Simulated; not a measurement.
# Data sheet: CuCl (DFT)

CuCl:
```
CELL_PARAMETERS angstrom
      0.00000     2.72428     2.72428
      2.72428     0.00000     2.72428
      2.72428     2.72428     0.00000
ATOMIC_POSITIONS crystal
  Cu 0.25000 0.25000 0.25000
  Cl 0.50000 0.50000 0.50000
```

Space group F-43m (No. 216), zinc blende; conventional cell a = 5.4486 Å, b = 5.4486 Å, c = 5.4486 Å, α = 90.00°, β = 90.00°, γ = 90.00°.

Method: DFT-HSE06 with PAW potentials. Geometry: relaxed at this level of theory. Other levels are named where they apply.

### Cell and energy

| Property | Result |
|---|---|
| Volume per atom | 20.22 Å³ |
| Density | 4.07 g/cm³ |

### Electronic structure

| Property | Result |
|---|---|
| Band gap | 2.33 eV (direct) |
| Valence-band maximum | at Γ |
| Conduction-band minimum | at Γ |

### Mechanics

| Property | Value |
|---|---|
| Bulk modulus (Birch–Murnaghan fit) | 46.2 GPa |
| Pressure derivative B′ | 5.1 |

### Charges

| Quantity | Result |
|---|---|
| Bader charges | Cu +0.63, Cl -0.63 e |

Measured values beside these (the calculation is for a static lattice, so differences also hold thermal and zero-point effects unless the basis says static lattice):

```tsv
quantity	measured	HSE06	basis and source
gap (eV)	3.39	2.33	0 K or low temperature; 2 K; as given in arXiv:1206.3780
a (Å)	5.409	5.449	0 K or low temperature; extrapolated to low temperature; as given in arXiv:1206.3780
B₀ (GPa)	38.1	46.2	temperature not stated; as given in Abhijith M. Gopakumar, M. K. Gupta, R. Mittal et al., Physical Chemistry Chemical Physics (2017), arXiv:1612.07068
```

The HSE06 relaxation kept the symmetry of its start. The run is not spin-polarised. The hybrid was solved on a coarse mesh, the path and, where they were found, the r²SCAN edge points; its band edges are the extreme levels among these.

Potentials: the earlier of the program's two PAW sets. The files were generated under PBE; for other functionals the program regenerates the frozen cores, and for LDA and PBEsol the local potential too.
